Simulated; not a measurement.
# CH₂N+ (singlet): correlated methods under varied settings

Aim: run CH₂N+ (singlet) at one geometry under a spread of methods and options, and see what each costs and gives.

The runs use an electronic-structure code, Gaussian basis; the settings change from run to run.

16 further runs of the same task are left out: 3 that didn't finish, 13 set aside as unsound or not needed.

### Step 1. What is computed

The geometry is a PBE0/def2-TZVP stationary point (not a proven minimum) of the parent state, kept for this charge and spin.

4 atoms, charge 1, spin multiplicity 1.

Atoms are counted from 1 here; the program's logs count them from 0.

Bond lengths: N1–C2 1.286 Å, N1–H3 1.022 Å, N1–H4 1.022 Å. Angles: C2–N1–H3 123.0°, C2–N1–H4 123.0°, H3–N1–H4 114.0°.

### Step 2. MRCISD+Q(relaxed)(8,6)/STO-3G

File in.yaml:

```yaml
crystal:
  periodic: [false, false, false]
  atoms:
    - {symbol: N, position_ang: [0.000000, 0.000000, 0.510827]}
    - {symbol: C, position_ang: [0.000000, 0.000000, -0.774802]}
    - {symbol: H, position_ang: [0.000000, 0.856858, 1.066986]}
    - {symbol: H, position_ang: [0.000000, -0.856858, 1.066986]}
basis:
  gaussian: {orbitals: STO-3G}
total_charge: 1
correlation: {method: fic_mrcisd_q_relaxed, electrons: outside_noble_gas, active_space: {window: {electrons: 8, orbitals: 6}, states: [{multiplicity: 1, weights: [1, 0.5]}]}}
accuracy: high
scf: {lower_state_search: off}
```

Run with:

```console
dft run in.yaml --threads 1 --pin off --events-out ev --progress --plain --max-ram 2393MiB
```

Log:

```text
Functional definition: HF
  name "HF"
  cite "Fock, Z. Phys. 61, 126 (1930) doi:10.1007/BF01340294"
  parent pbe
  exchange = exact_x
  correlation = 0
these checks for a lower state are left out or cut short: stability, starts, cluster_reference, orbital_swaps, neighbouring_geometries, increment
188 factors; integrals over basis functions are off by at most 1.1e-8 eV
mean field evaluation 1: about -2500.8565 eV, gradient 1.9e1 eV
mean field evaluation 2: about -2500.8850 eV, gradient 1.9e1 eV
mean field evaluation 4: about -2501.9005 eV, gradient 9.7e-1 eV
mean field evaluation 8: about -2501.9056 eV, gradient 4.0e-6 eV
mean field -2501.90564055 eV, -91.9433364377 hartree, gradient 5.7e-9 eV, S^2 0.000000; 0 other end points of the search recorded, 0 dependent functions left out
reference -2501.90564055 eV, -91.9433364377 hartree; 7, 7 occupied and 5, 5 virtual orbitals, 188 factors
state -2503.48718238 eV, -92.0014570280 hartree
state -2498.19816754 eV, -91.8070893177 hartree
contracted CI cycle   1: correlation 0.00000000 eV, 0.0000000000 hartree, residual 1.12e1 eV
contracted CI cycle   2: correlation -1.98762920 eV, -0.0730440258 hartree, residual 2.62e0 eV
contracted CI cycle   3: correlation -2.11655980 eV, -0.0777821379 hartree, residual 8.74e-1 eV
contracted CI cycle   4: correlation -2.13015939 eV, -0.0782819138 hartree, residual 3.56e-1 eV
contracted CI cycle   5: correlation -2.13225955 eV, -0.0783590930 hartree, residual 9.73e-2 eV
contracted CI cycle   6: correlation -2.13241434 eV, -0.0783647816 hartree, residual 3.46e-2 eV
contracted CI cycle   7: correlation -2.13243307 eV, -0.0783654699 hartree, residual 1.14e-2 eV
contracted CI cycle   8: correlation -2.13243529 eV, -0.0783655513 hartree, residual 4.00e-3 eV
contracted CI cycle   9: correlation -2.13243555 eV, -0.0783655612 hartree, residual 1.37e-3 eV
contracted CI cycle  10: correlation -2.13243558 eV, -0.0783655623 hartree, residual 3.64e-4 eV
contracted CI cycle  11: correlation -2.13243559 eV, -0.0783655624 hartree, residual 1.10e-4 eV
contracted CI cycle  12: correlation -2.13243559 eV, -0.0783655624 hartree, residual 3.63e-5 eV
contracted CI cycle  13: correlation -2.13243559 eV, -0.0783655624 hartree, residual 1.15e-5 eV
contracted CI cycle  14: correlation -2.13243559 eV, -0.0783655624 hartree, residual 4.32e-6 eV
state -2503.48718238 eV, -92.0014570280 hartree; corrected -2505.70373063 eV, -92.0829136737 hartree
contracted CI cycle   1: correlation -0.00000000 eV, -0.0000000000 hartree, residual 1.05e1 eV
contracted CI cycle   2: correlation -1.83659073 eV, -0.0674934645 hartree, residual 2.64e0 eV
contracted CI cycle   3: correlation -1.97396466 eV, -0.0725418633 hartree, residual 1.11e0 eV
contracted CI cycle   4: correlation -2.00094991 eV, -0.0735335529 hartree, residual 3.37e-1 eV
contracted CI cycle   5: correlation -2.00317558 eV, -0.0736153447 hartree, residual 1.02e-1 eV
contracted CI cycle   6: correlation -2.00334876 eV, -0.0736217090 hartree, residual 3.20e-2 eV
contracted CI cycle   7: correlation -2.00336953 eV, -0.0736224722 hartree, residual 1.02e-2 eV
contracted CI cycle   8: correlation -2.00337137 eV, -0.0736225400 hartree, residual 3.16e-3 eV
contracted CI cycle   9: correlation -2.00337154 eV, -0.0736225461 hartree, residual 1.02e-3 eV
contracted CI cycle  10: correlation -2.00337156 eV, -0.0736225468 hartree, residual 2.69e-4 eV
contracted CI cycle  11: correlation -2.00337156 eV, -0.0736225468 hartree, residual 7.67e-5 eV
contracted CI cycle  12: correlation -2.00337156 eV, -0.0736225468 hartree, residual 2.28e-5 eV
contracted CI cycle  13: correlation -2.00337156 eV, -0.0736225468 hartree, residual 8.62e-6 eV
contracted CI cycle  14: correlation -2.00337156 eV, -0.0736225468 hartree, residual 2.32e-6 eV
state -2498.19816754 eV, -91.8070893177 hartree; corrected -2500.29430299 eV, -91.8841208746 hartree
Total energy: -2503.90058808 eV, -92.0166494073 hartree
Checks for a lower state left out: stability, starts, cluster_reference, orbital_swaps, neighbouring_geometries, increment
```

Wall time 1 s (1 thread of Arm Neoverse V1, shared host).

From the report: 57 determinants; active occupations (of the averaged states) 2.00, 1.99, 1.92, 1.59, 0.38, 0.11.

### Step 3. HF/def2-SVP

File in.yaml:

```yaml
crystal:
  periodic: [false, false, false]
  atoms:
    - {symbol: N, position_ang: [0.000000, 0.000000, 0.510827]}
    - {symbol: C, position_ang: [0.000000, 0.000000, -0.774802]}
    - {symbol: H, position_ang: [0.000000, 0.856858, 1.066986]}
    - {symbol: H, position_ang: [0.000000, -0.856858, 1.066986]}
basis:
  gaussian: {orbitals: def2-SVP}
total_charge: 1
magnetization: {spin_polarized: true, initial_magnetization: 0}
hamiltonian: {xc: hf}
scf: {lower_state_search: full}
output: {orbitals: {seedname: orbitals}}
```

Launched as before.

Log:

```text
Functional definition: HF
  name "HF"
  cite "Fock, Z. Phys. 61, 126 (1930) doi:10.1007/BF01340294"
  parent pbe
  exchange = exact_x
  correlation = 0
394 factors; integrals over basis functions are off by at most 9.2e-4 eV
mean field evaluation 1: about -2527.3890 eV, gradient 3.0e1 eV
mean field evaluation 2: about -2527.3888 eV, gradient 3.0e1 eV
mean field evaluation 4: about -2531.0029 eV, gradient 2.2e0 eV
mean field evaluation 8: about -2531.0449 eV, gradient 4.8e-4 eV
mean field evaluation 16: about -2531.0949 eV, gradient 1.8e-3 eV
mean field evaluation 32: about -2526.6914 eV, gradient 7.7e0 eV
mean field -2531.09492769 eV, -93.0160229547 hartree, gradient 1.8e-5 eV, S^2 0.237423; 5 other end points of the search recorded, 0 dependent functions left out
reference -2531.09492769 eV, -93.0160229547 hartree; 7, 7 occupied and 31, 31 virtual orbitals, 394 factors
Total energy: -2531.09492769 eV, -93.0160229547 hartree
```

It took 0.36 s on 1 thread of Arm Neoverse V1, shared host.

From the report: ⟨S²⟩ of the determinant 0.237 (pure singlet: 0.00).

### Step 4. MP2 on RHF/cc-pVDZ

File in.yaml:

```yaml
crystal:
  periodic: [false, false, false]
  atoms:
    - {symbol: N, position_ang: [0.000000, 0.000000, 0.510827]}
    - {symbol: C, position_ang: [0.000000, 0.000000, -0.774802]}
    - {symbol: H, position_ang: [0.000000, 0.856858, 1.066986]}
    - {symbol: H, position_ang: [0.000000, -0.856858, 1.066986]}
basis:
  gaussian: {orbitals: cc-pVDZ}
total_charge: 1
magnetization: {spin_polarized: false}
correlation: {method: mp2, electrons: valence}
accuracy: high
output: {forces: true}
```

Same command.

Log:

```text
Functional definition: HF
  name "HF"
  cite "Fock, Z. Phys. 61, 126 (1930) doi:10.1007/BF01340294"
  parent pbe
  exchange = exact_x
  correlation = 0
823 factors; integrals over basis functions are off by at most 3.1e-9 eV
mean field evaluation 1: about -2529.7145 eV, gradient 4.3e1 eV
mean field evaluation 2: about -2529.7140 eV, gradient 4.3e1 eV
mean field evaluation 4: about -2533.3661 eV, gradient 3.1e0 eV
mean field evaluation 8: about -2533.4091 eV, gradient 6.9e-4 eV
mean field -2533.40909715 eV, -93.1010671141 hartree, gradient 1.3e-8 eV, S^2 0.000000; 0 other end points of the search recorded, 0 dependent functions left out; unrestricted orbitals would lower it
mean field evaluation 16: about -2533.3763 eV, gradient 2.4e0 eV
2 core orbitals not correlated: weight in the atoms' cores, before any rotation towards them, 1.000 or more for the frozen orbitals, at most 0.000 for the correlated occupied ones
reference -2533.40909715 eV, -93.1010671141 hartree; 5, 5 occupied and 31, 31 virtual orbitals, 823 factors
second order -6.92238382 eV of doubles, -0.00000000 eV of singles
the calculation of the forces begins
Total energy: -2540.33148097 eV, -93.3554600272 hartree
Atom 0 at     0.000000     0.000000     0.510827 Å, force    -0.000000    -0.000000    -2.326519 eV/Å
Atom 1 at     0.000000     0.000000    -0.774802 Å, force    -0.000000     0.000000     1.873523 eV/Å
Atom 2 at     0.000000     0.856858     1.066986 Å, force     0.000000     0.935835     0.226498 eV/Å
Atom 3 at     0.000000    -0.856858     1.066986 Å, force     0.000000    -0.935835     0.226498 eV/Å
Dipole moment:    -0.000000    -0.000000     0.511888 e Å
```

Wall time 0.66 s (1 thread of Arm Neoverse V1, shared host).

### Step 5. MP2 on UHF/def2-mTZVP

Changes to in.yaml since step 4:

```diff
@@ -8,7 +8,6 @@
 basis:
-  gaussian: {orbitals: cc-pVDZ}
+  gaussian: {orbitals: def2-mTZVP}
 total_charge: 1
-magnetization: {spin_polarized: false}
-correlation: {method: mp2, electrons: valence}
-accuracy: high
+magnetization: {spin_polarized: true, initial_magnetization: 0}
+correlation: {method: mp2, electrons: outside_noble_gas}
 output: {forces: true}
```

The command is unchanged.

Log:

```text
Functional definition: HF
  name "HF"
  cite "Fock, Z. Phys. 61, 126 (1930) doi:10.1007/BF01340294"
  parent pbe
  exchange = exact_x
  correlation = 0
402 factors; integrals over basis functions are off by at most 1.2e-3 eV
mean field evaluation 1: about -2529.3978 eV, gradient 3.5e1 eV
mean field evaluation 2: about -2529.3988 eV, gradient 3.5e1 eV
mean field evaluation 4: about -2533.7544 eV, gradient 2.5e0 eV
mean field evaluation 8: about -2533.8046 eV, gradient 5.1e-4 eV
mean field evaluation 16: about -2533.8375 eV, gradient 2.8e-6 eV
mean field evaluation 32: about -2533.8357 eV, gradient 1.2e-1 eV
mean field -2533.83751165 eV, -93.1168110563 hartree, gradient 8.9e-6 eV, S^2 0.194641; 4 other end points of the search recorded, 0 dependent functions left out
2 core orbitals not correlated: weight in the atoms' cores, before any rotation towards them, 1.000 or more for the frozen orbitals, at most 0.000 for the correlated occupied ones
reference -2533.83751165 eV, -93.1168110563 hartree; 5, 5 occupied and 37, 37 virtual orbitals, 402 factors
second order -6.91240025 eV of doubles, -0.00000000 eV of singles
the calculation of the forces begins
Total energy: -2540.74991189 eV, -93.3708370800 hartree
Atom 0 at     0.000000     0.000000     0.510827 Å, force    -0.000000    -0.000001    -3.090200 eV/Å
Atom 1 at     0.000000     0.000000    -0.774802 Å, force     0.000000     0.000000     2.745762 eV/Å
Atom 2 at     0.000000     0.856858     1.066986 Å, force    -0.000000     0.799233     0.172219 eV/Å
Atom 3 at     0.000000    -0.856858     1.066986 Å, force    -0.000000    -0.799233     0.172219 eV/Å
Dipole moment:     0.000000     0.000000     0.584699 e Å
```

It took 0.6 s on 1 thread of Arm Neoverse V1, shared host.

From the report: ⟨S²⟩ of the determinant 0.195 (pure singlet: 0.00).

### Step 6. CCSDTQ on RHF/STO-3G

Changes to in.yaml since step 5:

```diff
@@ -8,6 +8,6 @@
 basis:
-  gaussian: {orbitals: def2-mTZVP}
+  gaussian: {orbitals: STO-3G}
 total_charge: 1
-magnetization: {spin_polarized: true, initial_magnetization: 0}
-correlation: {method: mp2, electrons: outside_noble_gas}
-output: {forces: true}
+magnetization: {spin_polarized: false}
+correlation: {method: ccsdtq, electrons: outside_noble_gas}
+accuracy: high
```

The command is unchanged.

Log:

```text
Functional definition: HF
  name "HF"
  cite "Fock, Z. Phys. 61, 126 (1930) doi:10.1007/BF01340294"
  parent pbe
  exchange = exact_x
  correlation = 0
188 factors; integrals over basis functions are off by at most 1.1e-8 eV
mean field evaluation 1: about -2500.8565 eV, gradient 1.9e1 eV
mean field evaluation 2: about -2500.8850 eV, gradient 1.9e1 eV
mean field evaluation 4: about -2501.9005 eV, gradient 9.7e-1 eV
mean field evaluation 8: about -2501.9056 eV, gradient 4.0e-6 eV
mean field evaluation 16: about -2501.8792 eV, gradient 9.9e-1 eV
mean field -2501.90564055 eV, -91.9433364377 hartree, gradient 5.7e-9 eV, S^2 0.000000; 0 other end points of the search recorded, 0 dependent functions left out; unrestricted orbitals would lower it
2 core orbitals not correlated: weight in the atoms' cores, before any rotation towards them, 1.000 or more for the frozen orbitals, at most 0.000 for the correlated occupied ones
reference -2501.90564055 eV, -91.9433364377 hartree; 5, 5 occupied and 5, 5 virtual orbitals, 188 factors
second order -2.87049825 eV of doubles, -0.00000000 eV of singles
cycle   1  -3.23116390 eV  change   -3.6e-1 eV  update   9.7e-2
cycle   2  -3.55953403 eV  change   -3.3e-1 eV  update   4.7e-2
cycle   3  -3.75770948 eV  change   -2.0e-1 eV  update   2.7e-2
cycle   4  -3.78127039 eV  change   -2.4e-2 eV  update   9.5e-3
cycle   5  -3.78476804 eV  change   -3.5e-3 eV  update   4.1e-3
cycle   6  -3.78578877 eV  change   -1.0e-3 eV  update   1.4e-3
cycle   7  -3.78518462 eV  change    6.0e-4 eV  update   6.2e-4
cycle   8  -3.78485728 eV  change    3.3e-4 eV  update   2.1e-4
cycle   9  -3.78493316 eV  change   -7.6e-5 eV  update   9.3e-5
cycle  10  -3.78496594 eV  change   -3.3e-5 eV  update   3.3e-5
cycle  11  -3.78495416 eV  change    1.2e-5 eV  update   1.1e-5
cycle  12  -3.78495888 eV  change   -4.7e-6 eV  update   3.8e-6
cycle  13  -3.78495688 eV  change    2.0e-6 eV  update   1.7e-6
cycle  14  -3.78495943 eV  change   -2.5e-6 eV  update   7.2e-7
cycle  15  -3.78495939 eV  change    4.3e-8 eV  update   1.6e-7
cycle  16  -3.78495932 eV  change    6.7e-8 eV  update   7.4e-8
cycle  17  -3.78495921 eV  change    1.1e-7 eV  update   3.6e-8
cycle  18  -3.78495919 eV  change    1.6e-8 eV  update   1.8e-8
cycle  19  -3.78495919 eV  change   -1.7e-9 eV  update   8.7e-9
cycle  20  -3.78495919 eV  change    3.7e-9 eV  update   3.7e-9
cycle  21  -3.78495919 eV  change   -2.6e-9 eV  update   1.8e-9
cycle  22  -3.78495920 eV  change   -2.9e-9 eV  update  9.5e-10
cycle  23  -3.78495920 eV  change  -9.6e-10 eV  update  3.9e-10
Total energy: -2505.69059975 eV, -92.0824311226 hartree
```

It took 2.7 s on 1 thread of Arm Neoverse V1, shared host.

From the report: correlation -3.7850 eV; T1 0.021; largest double amplitude 0.15.

### Step 7. BCCD(T) on UHF/cc-pVDZ

Changes to in.yaml since step 6:

```diff
@@ -8,6 +8,6 @@
 basis:
-  gaussian: {orbitals: STO-3G}
+  gaussian: {orbitals: cc-pVDZ, point_charges: [{charge: 1.00, position_ang: [4.894, -0.559, 0.002]}]}
 total_charge: 1
-magnetization: {spin_polarized: false}
-correlation: {method: ccsdtq, electrons: outside_noble_gas}
-accuracy: high
+magnetization: {spin_polarized: true, initial_magnetization: 0}
+correlation: {method: bccd_t, electrons: outside_noble_gas}
+output: {forces: true}
```

Same command.

Log:

```text
Functional definition: HF
  name "HF"
  cite "Fock, Z. Phys. 61, 126 (1930) doi:10.1007/BF01340294"
  parent pbe
  exchange = exact_x
  correlation = 0
356 factors; integrals over basis functions are off by at most 1.3e-3 eV
mean field evaluation 1: about -2526.8952 eV, gradient 3.0e1 eV
mean field evaluation 2: about -2526.8947 eV, gradient 3.0e1 eV
mean field evaluation 4: about -2530.5597 eV, gradient 2.2e0 eV
mean field evaluation 8: about -2530.6028 eV, gradient 5.0e-4 eV
mean field evaluation 16: about -2530.6331 eV, gradient 5.7e-6 eV
mean field evaluation 32: about -2530.6028 eV, gradient 8.6e-6 eV
mean field evaluation 64: about -2526.1443 eV, gradient 8.9e0 eV
mean field evaluation 96: about -2526.8547 eV, gradient 8.3e-2 eV
mean field evaluation 128: about -2526.9138 eV, gradient 8.7e-1 eV
mean field evaluation 160: about -2527.2544 eV, gradient 5.3e-3 eV
mean field -2530.63308728 eV, -92.9990506327 hartree, gradient 6.9e-6 eV, S^2 0.187408; 6 other end points of the search recorded, 0 dependent functions left out
determinant -2530.63308728 eV, -92.9990506327 hartree, with singles and doubles -2538.24668075 eV, -93.2788450323 hartree
determinant -2527.25440676 eV, -92.8748864139 hartree, with singles and doubles -2535.22050369 eV, -93.1676350763 hartree
determinant -2527.17208515 eV, -92.8718611506 hartree, with singles and doubles -2534.12902021 eV, -93.1275237983 hartree
2 core orbitals not correlated: weight in the atoms' cores, before any rotation towards them, 1.000 or more for the frozen orbitals, at most 0.000 for the correlated occupied ones
reference -2530.63308728 eV, -92.9990506327 hartree; 5, 5 occupied and 31, 31 virtual orbitals, 356 factors
second order -6.75644896 eV of doubles, -0.00000000 eV of singles
cycle   1  -7.64349681 eV  change   -3.0e-2 eV  update   2.2e-2
cycle   2  -7.63894084 eV  change    4.6e-3 eV  update   1.2e-2
cycle   3  -7.62759599 eV  change    1.1e-2 eV  update   9.8e-3
cycle   4  -7.62121262 eV  change    6.4e-3 eV  update   6.8e-3
cycle   5  -7.62904527 eV  change   -7.8e-3 eV  update   4.3e-3
cycle   6  -7.62936587 eV  change   -3.2e-4 eV  update   2.3e-3
cycle   7  -7.62935448 eV  change    1.1e-5 eV  update   7.8e-4
cycle   8  -7.63015633 eV  change   -8.0e-4 eV  update   2.9e-4
cycle   9  -7.63012960 eV  change    2.7e-5 eV  update   9.1e-5
cycle  10  -7.63009083 eV  change    3.9e-5 eV  update   2.7e-5
cycle  11  -7.63010315 eV  change   -1.2e-5 eV  update   9.9e-6
cycle  12  -7.63010295 eV  change    2.1e-7 eV  update   4.1e-6
cycle  13  -7.63010399 eV  change   -1.0e-6 eV  update   1.5e-6
cycle  14  -7.63010285 eV  change    1.1e-6 eV  update   4.8e-7
perturbative correction -0.29009240 eV, -0.0106606992 hartree
the calculation of the forces begins
Total energy: -2538.55328253 eV, -93.2901124397 hartree
Atom 0 at     0.000000     0.000000     0.510827 Å, force     0.064043     0.000977    -1.816971 eV/Å
Atom 1 at     0.000000     0.000000    -0.774802 Å, force    -0.180026     0.007956     1.287564 eV/Å
Atom 2 at     0.000000     0.856858     1.066986 Å, force    -0.185126     0.981142     0.298230 eV/Å
Atom 3 at     0.000000    -0.856858     1.066986 Å, force    -0.219055    -0.936601     0.283897 eV/Å
Dipole moment:    -0.051267     0.007636     0.475514 e Å
```

Wall time 4.1 s (1 thread of Arm Neoverse V1, shared host).

From the report: ⟨S²⟩ of the determinant 0.187 (pure singlet: 0.00); correlation -7.9202 eV; largest double amplitude 0.11.

### Step 8. The runs in one table

```csv
level,correlated,functions,energy (eV),time
"MRCISD+Q(relaxed)(8,6)/STO-3G (mean of several states)",outside noble gas,12,-2503.9006,1 s
HF/def2-SVP,,38,-2531.0949,0.36 s
MP2 on RHF/cc-pVDZ,valence,38,-2540.3315,0.66 s
MP2 on UHF/def2-mTZVP,outside noble gas,44,-2540.7499,0.6 s
CCSDTQ on RHF/STO-3G,outside noble gas,12,-2505.6906,2.7 s
BCCD(T) on UHF/cc-pVDZ (beside a point charge),outside noble gas,38,-2538.5533,4.1 s
```

### Step 9. Summary of results

| quantity | value |
| --- | --- |
| runs | 6 |
| quickest | HF/def2-SVP, 0.36 s |
| slowest | BCCD(T) on UHF/cc-pVDZ (beside a point charge), 4.1 s |

What this shows: Total energies in different bases, with other cores or another treatment of relativity can't be set against each other. BCCD(T) on UHF/cc-pVDZ (beside a point charge) took 11 times as long as HF/def2-SVP; the jobs differ in more than the method.
